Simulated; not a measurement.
fcc Cu, treated with PBE (plane waves, PAW).

Settings: plane-wave cutoff 520 eV, 30×30×30 k mesh, Fermi–Dirac smearing of a width set by the program, no spin polarisation, scalar-relativistic PAW data made under PBE.

Computed at the level's own relaxed cell.

```xyz
1
Lattice="0.0000 1.8146 1.8146 1.8146 0.0000 1.8146 1.8146 1.8146 0.0000" Properties=species:S:1:pos:R:3 pbc="T T T"
Cu     0.0000     0.0000     0.0000
```

Q: Give the elastic tensor (Voigt notation, GPa, ions relaxed, in the Cartesian axes of the cell as printed).

A: 
```
  177.6   122.6   122.6     0.0     0.0     0.0
  122.6   177.6   122.6     0.0     0.0     0.0
  122.6   122.6   177.6     0.0     0.0     0.0
    0.0     0.0     0.0    80.6     0.0     0.0
    0.0     0.0     0.0     0.0    80.6     0.0
    0.0     0.0     0.0     0.0     0.0    80.6
```

Measured, for comparison: elastic constant C11 176 GPa, elastic constant C12 125 GPa, elastic constant C44 81.8 GPa (0 K, extrapolated to 0 K; zero-point effects included; as tabulated in Malica and Corso (2021), arXiv:2109.00459). Computed (rounded) less measured: elastic constant C11 +1 %, elastic constant C12 -2 %, elastic constant C44 -1 %.

Static lattice: no zero-point or thermal effects.

The program is a code for electronic structure.
